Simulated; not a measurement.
# CH₄+ (doublet): inputs that go wrong at distance C1–H4 = 1.343 Å

4 inputs are run for CH₄+ (doublet) as typed; the log has to tell whether the result can be used and what must change.

Program: an electronic-structure code, Gaussian basis. Level of theory: the settings change from run to run. These are calculated values, not measurements.

19 further runs of the same task are left out: 16 that didn't finish, 3 set aside as unsound or not needed. Runs told in other sessions of the task aren't counted.

## 1. What is computed

The geometry derives from a PBE0/def2-TZVP stationary point (not a proven minimum). One bond is set to the value named and the two fragments are kept rigid.

5 atoms, charge 1, spin multiplicity 2.

Atoms are counted from 1 here; the program's logs count them from 0.

Bond lengths: C1–H2 1.120 Å, C1–H3 1.120 Å, C1–H4 1.343 Å, C1–H5 1.120 Å. Angles: H2–C1–H3 96.2°, H2–C1–H4 96.2°, H2–C1–H5 141.6°, H3–C1–H4 141.6°, H3–C1–H5 96.2°, H4–C1–H5 96.2°.

## 2. Input 1

Input file in.yaml:

```yaml
crystal:
  periodic: [false, false, false]
  atoms:
    - {symbol: C, position_ang: [0.004526, -0.009323, 0.009407]}
    - {symbol: H, position_ang: [0.369176, 0.740669, 0.757387]}
    - {symbol: H, position_ang: [-0.369673, -0.754368, 0.757615]}
    - {symbol: H, position_ang: [-0.429725, 0.885290, -0.893224]}
    - {symbol: H, position_ang: [0.376296, -0.760495, -0.733869]}
basis:
  gaussian: {orbitals: 6-31G, fitting: {mean_field: def2-universal-jkfit}}
total_charge: 1
magnetization: {spin_polarized: false, initial_magnetization: 1}
correlation: {method: sc_nevpt2, electrons: all, active_space: {window: {electrons: 2, orbitals: 1}}}
scf: {lower_state_search: off}
```

Started as:

```bash
dft run in.yaml --threads 1 --pin off --events-out ev --progress --plain --max-ram 2393MiB
```

What it wrote:

```text
Functional definition: HF
  name "HF"
  cite "Fock, Z. Phys. 61, 126 (1930) doi:10.1007/BF01340294"
  parent pbe
  exchange = exact_x
  correlation = 0
these checks for a lower state are left out or cut short: stability, starts, cluster_reference, orbital_swaps, neighbouring_geometries, increment
147 factors; integrals over basis functions are off by at most 9.4e-2 eV
mean field evaluation 1: about -1079.7860 eV, gradient 1.9e1 eV
mean field evaluation 2: about -1080.6024 eV, gradient 6.4e0 eV
mean field evaluation 4: about -1080.7243 eV, gradient 6.9e-2 eV
mean field -1080.72432919 eV, -39.7158865565 hartree, gradient 3.0e-6 eV, S^2 0.750000; 0 other end points of the search recorded, 0 dependent functions left out
reference -1080.72432919 eV, -39.7158865565 hartree; 5, 4 occupied and 12, 13 virtual orbitals, 147 factors
Error: 2 electrons in 1 orbitals form no window around the highest filled level of the reference
```

Wall time 0.06 s (1 thread of Arm Neoverse V1, shared host).

What is wrong: The run stopped with an error. The active window can't be built from these electrons and orbitals. Cure: choose counts that fit the spin, the electrons and the basis.

## 3. Input 2

Input file in.yaml:

```yaml
crystal:
  periodic: [false, false, false]
  atoms:
    - {symbol: C, position_ang: [0.004526, -0.009323, 0.009407]}
    - {symbol: H, position_ang: [0.369176, 0.740669, 0.757387]}
    - {symbol: H, position_ang: [-0.369673, -0.754368, 0.757615]}
    - {symbol: H, position_ang: [-0.429725, 0.885290, -0.893224]}
    - {symbol: H, position_ang: [0.376296, -0.760495, -0.733869]}
basis:
  gaussian: {orbitals: 6-31G}
total_charge: 1
magnetization: {spin_polarized: false, initial_magnetization: 1}
hamiltonian: {xc: r2scan}
correlation: {method: sc_nevpt2, electrons: outside_noble_gas, active_space: {window: {electrons: 3, orbitals: 3}}}
```

The command is unchanged.

What it wrote:

```text
Error: invalid value for `correlation.active_space`: it starts from restricted Hartree–Fock orbitals; set hamiltonian.xc: hf without magnetization.spin_polarized
```

Wall time 0.03 s (1 thread of Arm Neoverse V1, shared host).

Diagnosis: The run was refused. An active space is asked on a functional's orbitals. Fix: start from Hartree-Fock.

## 4. Input 3

Input file in.yaml:

```yaml
crystal:
  periodic: [false, false, false]
  atoms:
    - {symbol: C, position_ang: [0.004526, -0.009323, 0.009407]}
    - {symbol: H, position_ang: [0.369176, 0.740669, 0.757387]}
    - {symbol: H, position_ang: [-0.369673, -0.754368, 0.757615]}
    - {symbol: H, position_ang: [-0.429725, 0.885290, -0.893224]}
    - {symbol: H, position_ang: [0.376296, -0.760495, -0.733869]}
basis:
  gaussian: {orbitals: 6-31G}
total_charge: 1
magnetization: {spin_polarized: false, initial_magnetization: 1}
correlation: {method: fic_mrcisd_q, electrons: outside_noble_gas, active_space: {window: {electrons: 3, orbitals: 3}, states: [{multiplicity: 2, weights: [1, 1, 1, 1, 1, 1, 1, 1, 1, 1, 1, 1, 1, 1, 1, 1, 1, 1, 1, 1, 1, 1, 1, 1, 1, 1, 1, 1, 1, 1]}]}}
accuracy: high
```

The command is unchanged.

What it wrote:

```text
Functional definition: HF
  name "HF"
  cite "Fock, Z. Phys. 61, 126 (1930) doi:10.1007/BF01340294"
  parent pbe
  exchange = exact_x
  correlation = 0
406 factors; integrals over basis functions are off by at most 2.5e-9 eV
mean field evaluation 1: about -1079.7891 eV, gradient 1.9e1 eV
mean field evaluation 2: about -1079.7869 eV, gradient 1.9e1 eV
mean field evaluation 4: about -1080.7222 eV, gradient 8.3e-1 eV
mean field evaluation 8: about -1080.7243 eV, gradient 1.3e-7 eV
mean field -1080.72428455 eV, -39.7158849160 hartree, gradient 1.7e-8 eV, S^2 0.750000; 0 other end points of the search recorded, 0 dependent functions left out
reference -1080.72428455 eV, -39.7158849160 hartree; 5, 4 occupied and 12, 13 virtual orbitals, 406 factors
Error: 30 states are sought, and the space of determinants holds 8 states of this symmetry and spin
```

Run time: 0.12 s. Hardware: 1 thread of Arm Neoverse V1, shared host.

**Diagnosis.** The run stopped with an error. The list of states asked for (weights, spin or count) can't be met. Fix: mend what the message names.

## 5. Input 4

Input file in.yaml:

```yaml
crystal:
  periodic: [false, false, false]
  atoms:
    - {symbol: C, position_ang: [0.004526, -0.009323, 0.009407]}
    - {symbol: H, position_ang: [0.369176, 0.740669, 0.757387]}
    - {symbol: H, position_ang: [-0.369673, -0.754368, 0.757615]}
    - {symbol: H, position_ang: [-0.429725, 0.885290, -0.893224]}
    - {symbol: H, position_ang: [0.376296, -0.760495, -0.733869]}
basis:
  gaussian: {orbitals: "6-31G*"}
total_charge: 1
magnetization: {spin_polarized: false, initial_magnetization: 1}
hamiltonian: {pseudopotentials: {relativity: none}}
correlation: {method: fic_mrcisd_q, electrons: outside_noble_gas}
accuracy: high
scf: {lower_state_search: full}
```

Same command.

What it wrote:

```text
Error: this correlation method needs an active space: name one as the reference
```

Run time: 0.03 s. Hardware: 1 thread of Arm Neoverse V1, shared host.

Diagnosis: The run was refused. This method needs an active space and has none. To mend it, add an active_space block.

## 6. Summary

| input | level | ended | cause | time |
| --- | --- | --- | --- | --- |
| 1 | NEVPT2(2,1)/6-31G | stopped by an error | the active window can't be built from these electrons and orbitals | 0.06 s |
| 2 | NEVPT2(3,3)/6-31G | refused | an active space is asked on a functional's orbitals | 0.03 s |
| 3 | MRCISD+Q(3,3)/6-31G | stopped by an error | the list of states asked for (weights, spin or count) can't be met | 0.12 s |
| 4 | 'fic_mrcisd_q'/6-31G* | refused | this method needs an active space and has none | 0.03 s |

2 stopped by an error, 2 refused.
